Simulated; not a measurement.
In plane-wave PAW r²SCAN, AlRu in the CsCl type structure (Pm-3m) relaxes to a = 2.982 Å. Its formation energy from the elements is -0.72 eV/atom, with no fitted shifts.

Electronic character: metallic (no gap). Gap from r²SCAN with spin–orbit coupling: none (metallic).

An equation-of-state fit gives a bulk modulus of 2210 kbar. The relaxed-ion elastic constants in GPa are C11 = 348, C12 = 158, C44 = 136. The elastic constants imply a Debye temperature near 537 K. Bader charges are Ru -2.06, Al +2.06 e.

Measured, for comparison: ΔH_f (eV/atom) -0.64 [room temperature; 298 K; as given in Amanda Wang, Ryan Kingsbury, Matthew McDermott et al., Scientific Reports (2021), doi:10.1038/s41598-021-94550-5] against -0.72. The calculation is for a static lattice.

The cell was relaxed with r²SCAN under the symmetry of its start. The run is not spin-polarised. As this level gives no gap, shear constants depend on the k-mesh and smearing (Fermi–Dirac, 0.1 eV here). The references are the lowest solids computed at this level, not always the standard phases. Scalar-relativistic: spin–orbit coupling is off unless named, which matters more the heavier the elements.

Potentials: the earlier of the program's two PAW sets. The files were generated under PBE; for other functionals the program regenerates the frozen cores, and for LDA and PBEsol the local potential too.
